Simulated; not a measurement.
B20 (FeSi-type) FeSi, treated with PBE0 (plane waves, PAW).

Run with plane-wave cutoff 500 eV, 6×6×6 k mesh, Fermi–Dirac smearing 0.05 eV, no spin polarisation, scalar-relativistic PAW data made under PBE.

Cell (relaxed with r²SCAN):

```cif
data_Fe4Si4
_chemical_formula_sum 'Fe4 Si4'
_space_group_name_H-M_alt 'P 1'
_space_group_IT_number 1
_cell_length_a 4.40287
_cell_length_b 4.40287
_cell_length_c 4.40287
_cell_angle_alpha 90.000
_cell_angle_beta 90.000
_cell_angle_gamma 90.000
loop_
_space_group_symop_operation_xyz
  'x, y, z'
loop_
_atom_site_label
_atom_site_type_symbol
_atom_site_fract_x
_atom_site_fract_y
_atom_site_fract_z
_atom_site_occupancy
Fe1 Fe 0.86320 0.63680 0.36320 1
Fe2 Fe 0.36320 0.86320 0.63680 1
Fe3 Fe 0.13680 0.13680 0.13680 1
Fe4 Fe 0.63680 0.36320 0.86320 1
Si1 Si 0.15875 0.34125 0.65875 1
Si2 Si 0.65875 0.15875 0.34125 1
Si3 Si 0.84125 0.84125 0.84125 1
Si4 Si 0.34125 0.65875 0.15875 1
```

Task: Give the computed band gap.

Result: 
* **band gap**: 2.18 eV (on the SCF k mesh)

Measured, for comparison: band gap 0.05 eV (temperature not stated, no zero-point or thermal correction, indirect, transport; lower end of the printed range; as tabulated in Tomczak (2018), arXiv:1802.07220). Computed (rounded) less measured: band gap +2.13 eV.

Note: FeSi is a narrow-gap semiconductor, and band edges that lie between the points of the k mesh would make the gap smaller than printed; cell and atoms aren't relaxed at this level (largest force component 0.09 eV/Å, pressure -4.3 GPa).

Computed values are for the static lattice.

The result took roughly 4 core-minutes.
